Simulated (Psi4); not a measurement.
# C3H6O (SMILES CC(C)=O) at BHLYP/cc-pVDZ

What is the vertical ionisation energy of C3H6O at BHLYP/cc-pVDZ? 

The results are computed with Psi4 1.11.

1 further run of the same task is left out (set aside as unsound or not needed).

**What was measured.**

NIST CCCBDB quotes, for the gas: dipole moment 2.88 D.

How close the calculation comes is told below.

## 1. Starting point

C3H6O has 10 atoms, charge 0, and is taken as a singlet. SMILES: `CC(C)=O`. The coordinates come from a PBE0-D4/def2-TZVP relaxation.

Bond lengths: C1–C2 1.506 Å, C2–C3 1.506 Å, C2–O4 1.206 Å, C1–H5 1.093 Å, C1–H6 1.094 Å, C1–H7 1.088 Å, C3–H8 1.094 Å, C3–H9 1.088 Å, C3–H10 1.093 Å. Some angles: C1–C2–C3 116.4°, C1–C2–O4 121.8°, C3–C2–O4 121.8°, C2–C1–H5 110.6°, C2–C1–H6 109.7°, C2–C1–H7 110.1°, C2–C3–H8 109.7°, C2–C3–H9 110.1°, C2–C3–H10 110.6°, H5–C1–H6 106.8°.

## 2. Energy and gradient at BHLYP/cc-pVDZ

Input file c3h6o.inp:

```
memory 1600 MB

molecule geom {
  C
  C 1 r2
  C 2 r3 1 a3
  O 2 r4 1 a4 3 d4
  H 1 r5 2 a5 4 d5
  H 1 r6 5 a6 2 d6
  H 1 r7 5 a7 6 d7
  H 3 r8 2 a8 4 d8
  H 3 r9 8 a9 2 d9
  H 3 r10 9 a10 8 d10

  r2 = 1.506179
  r3 = 1.506189
  a3 = 116.35719
  r4 = 1.205609
  a4 = 121.81998
  d4 = -179.99153
  r5 = 1.093376
  a5 = 110.61036
  d5 = 126.77407
  r6 = 1.09418
  a6 = 106.7608
  d6 = -119.2902
  r7 = 1.088323
  a7 = 110.0755
  d7 = -118.78294
  r8 = 1.09417
  a8 = 109.69708
  d8 = -115.83878
  r9 = 1.088269
  a9 = 109.524
  d9 = -120.98692
  r10 = 1.093422
  a10 = 110.06509
  d10 = 117.08016
  symmetry c1
}

set globals {
  basis cc-pVDZ
  puream true
  e_convergence 1e-09
  d_convergence 1e-08
  scf_type pk
  dft_radial_points 99
  dft_spherical_points 590
}

gradient("bhhlyp")
print_variables()
```

On the command line:

```bash
$ psi4 c3h6o.inp c3h6o.out -n 1
```

c3h6o.out:

```text
[...]
  Running in c1 symmetry.
[...]
  Nuclear repulsion =  119.918717726116711
[...]
  Multiplicity = 1
[...]
  Nalpha       = 16
  Nbeta        = 16
[...]
    Number of basis functions: 86
[...]
   @RKS iter   1:  -192.83262482853320   -4.79872e-01   7.66895e-03 DIIS/ADIIS
[...]
   @RKS iter  11:  -193.04805062474369   -2.92744e-12   3.08732e-09 DIIS
[...]
    Orbital Energies [Eh]
    ---------------------
    Doubly Occupied:
       1A    -19.675545     2A    -10.685956     3A    -10.598115
       4A    -10.598090     5A     -1.181849     6A     -0.882222
       7A     -0.816261     8A     -0.617175     9A     -0.537586
      10A     -0.529839    11A     -0.528181    12A     -0.468387
      13A     -0.465525    14A     -0.445098    15A     -0.407473
      16A     -0.314601
[...]
  @RKS Final Energy:  -193.04805062474369
   => Energetics <=
    Nuclear Repulsion Energy =            119.9187177261167108
    One-Electron Energy =                -498.3228674407220069
    Two-Electron Energy =                 199.4052209635081567
    DFT Exchange-Correlation Energy =     -14.0491218736465608
    Empirical Dispersion Energy =           0.0000000000000000
    VV10 Nonlocal Energy =                  0.0000000000000000
    Total Energy =                       -193.0480506247436949
[...]
 Multipole Moments:
 ------------------------------------------------------------------------------------
     Multipole            Electronic (a.u.)      Nuclear  (a.u.)        Total (a.u.)
 ------------------------------------------------------------------------------------
 L = 1.  Multiply by 2.5417464519 to convert [e a0] to [Debye]
 Dipole X            :          0.0001326           -0.0002012           -0.0000685
 Dipole Y            :          3.3440916           -4.3127197           -0.9686281
 Dipole Z            :          2.0752237           -2.6762952           -0.6010714
 Magnitude           :                                                    1.1399681
[...]
  -Total Gradient:
     Atom            X                  Y                   Z
    ------   -----------------  -----------------  -----------------
       1        0.000097736554     0.000283484694    -0.000284665957
       2        0.000007980422    -0.006939222748    -0.004316023878
       3       -0.000076229007    -0.000114691417     0.000432216314
       4       -0.000006137324     0.007068455400     0.004382396962
       5       -0.000764527371     0.000244207640     0.000254096587
       6        0.000755355569     0.000136569814     0.000250967721
       7       -0.000070854788    -0.000907258282     0.000036863775
       8       -0.000755375783     0.000288657763     0.000004830004
       9        0.000067150385    -0.000383318803    -0.000864834402
      10        0.000744897624     0.000324382722     0.000104937932
[...]
```

Wall time 20 s (1 thread of Intel Xeon 6975P-C (Granite Rapids), shared host); peak memory 0.99 GiB.

## 3. The doublet cation: a single-point energy at UBHLYP/cc-pVDZ

Input file c3h6o.json:

```json
{
 "schema_name": "qcschema_input",
 "schema_version": 1,
 "molecule": {
  "schema_name": "qcschema_molecule",
  "schema_version": 2,
  "symbols": ["C", "C", "C", "O", "H", "H", "H", "H", "H", "H"],
  "geometry": [-1.4428059, 1.59436193, -1.14422917, 0.94108361, 0.08825021, -0.75702429, 0.99229519, -1.63688077, 1.50630069, 2.71175699, 0.25473508, -2.18093292, -3.09404858, 0.35243392, -1.15518958, -1.69791892, 2.91169001, 0.42896783, -1.33754815, 2.64448274, -2.90942234, -0.44200694, -3.11067817, 1.29181678, 2.84725035, -2.50502095, 1.69281666, 0.52175338, -0.593374, 3.22651839],
  "molecular_charge": 1,
  "molecular_multiplicity": 2,
  "fix_symmetry": "c1",
  "fix_com": true,
  "fix_orientation": true
 },
 "driver": "energy",
 "model": {
  "method": "bhhlyp",
  "basis": "cc-pVDZ"
 },
 "keywords": {
  "reference": "uks",
  "puream": true,
  "e_convergence": 1e-09,
  "d_convergence": 1e-08,
  "scf_type": "pk",
  "dft_radial_points": 99,
  "dft_spherical_points": 590,
  "maxiter": 200,
  "scf_properties": ["DIPOLE", "WIBERG_LOWDIN_INDICES", "LOWDIN_CHARGES"]
 }
}
```

On the command line:

```bash
$ psi4 --qcschema c3h6o.json -n 1 --memory 1600MB
```

stdout:

```text
[...]
  Running in c1 symmetry.
[...]
  Nuclear repulsion =  119.918713671535613
[...]
  Multiplicity = 2
[...]
  Nalpha       = 16
  Nbeta        = 15
[...]
    Number of basis functions: 86
[...]
   @UKS iter   1:  -192.58740684514848   -2.34654e-01   5.44391e-03 DIIS/ADIIS
[...]
   @UKS iter  15:  -192.70399601866910   -2.07478e-12   5.02199e-09 DIIS
[...]
   @S^2 Observed:                7.602371151E-01
[...]
    Orbital Energies [Eh]
    ---------------------
    Alpha Occupied:
       1A    -20.097460     2A    -10.995114     3A    -10.848063
       4A    -10.848036     5A     -1.575977     6A     -1.153315
       7A     -1.071163     8A     -0.926789     9A     -0.872952
      10A     -0.822166    11A     -0.818206    12A     -0.718579
      13A     -0.713812    14A     -0.696371    15A     -0.695983
      16A     -0.663538
    Alpha Virtual:
      17A     -0.247939    18A     -0.101810    19A     -0.042206
      20A     -0.038032    21A     -0.031082    22A     -0.002080
      23A     -0.001575    24A      0.009610    25A      0.079741
[...]
  @UKS Final Energy:  -192.70399601866910
   => Energetics <=
    Nuclear Repulsion Energy =            119.9187136715356132
    One-Electron Energy =                -489.2431722408690575
    Two-Electron Energy =                 190.4698276132107537
    DFT Exchange-Correlation Energy =     -13.8493650625464202
    Empirical Dispersion Energy =           0.0000000000000000
    VV10 Nonlocal Energy =                  0.0000000000000000
    Total Energy =                       -192.7039960186691019
[...]
 Multipole Moments:
 ------------------------------------------------------------------------------------
     Multipole            Electronic (a.u.)      Nuclear  (a.u.)        Total (a.u.)
 ------------------------------------------------------------------------------------
 L = 1.  Multiply by 2.5417464519 to convert [e a0] to [Debye]
 Dipole X            :        -21.3477392           21.4349745            0.0872352
 Dipole Y            :         -2.0034968            2.0118024            0.0083056
 Dipole Z            :         17.1715909          -17.2416722           -0.0700813
 Magnitude           :                                                    0.1122068
[...]
```

The result, in JSON:

```text
{
 "driver": "energy",
 "model": {
  "method": "bhhlyp",
  "basis": "cc-pVDZ"
 },
 "success": true,
 "return_result": -192.7039960186691,
 "properties": {
  "calcinfo_nbasis": 86,
  "calcinfo_nmo": 86,
  "calcinfo_nalpha": 16,
  "calcinfo_nbeta": 15,
  "calcinfo_natom": 10,
  "nuclear_repulsion_energy": 119.91871367153561,
  "return_energy": -192.7039960186691,
  "scf_one_electron_energy": -489.24317224086906,
  "scf_two_electron_energy": 190.46982761321075,
  "scf_xc_energy": -13.84936506254642,
  "scf_dipole_moment": [0.08723523884006568, 0.008305612664617268, -0.07008131632083092],
  "scf_total_energy": -192.7039960186691,
  "scf_iterations": 15
 }
}
```

Run time: 28 s. Hardware: 1 thread of Intel Xeon 6975P-C (Granite Rapids), shared host; peak memory 1 GiB.

## 4. Results

At BHLYP/cc-pVDZ:

| quantity | value |
| --- | --- |
| singlet C3H6O: total energy | -193.04805 Eh |
| singlet C3H6O: dipole moment | 2.90 D |
| singlet C3H6O: HOMO energy | -8.56 eV |
| singlet C3H6O: LUMO energy | 1.27 eV |
| singlet C3H6O: HOMO–LUMO gap | 9.83 eV |
| singlet C3H6O: largest force on an atom | 0.428 eV/Å |
| doublet cation: total energy | -192.70400 Eh |
| doublet cation: HOMO energy (highest over α and β) | -18.06 eV |
| doublet cation: LUMO energy (lowest over α and β) | -10.19 eV |
| doublet cation: ⟨S²⟩ | 0.760 |
| vertical ionisation energy (to the doublet cation) | 9.362 eV |

What this shows: Removing an electron at fixed nuclei costs 9.36 eV (903 kJ/mol). The largest force (singlet C3H6O) is 0.43 eV/Å: the shape isn't a stationary point for this species at this level. −ε(HOMO) before ionisation, 8.56 eV, is 0.80 eV below this ionisation energy. At BHLYP/cc-pVDZ: Experiment gives 2.88 D for the dipole moment (NIST CCCBDB), so the computed value is 0.02 D (0.6 %) too high.
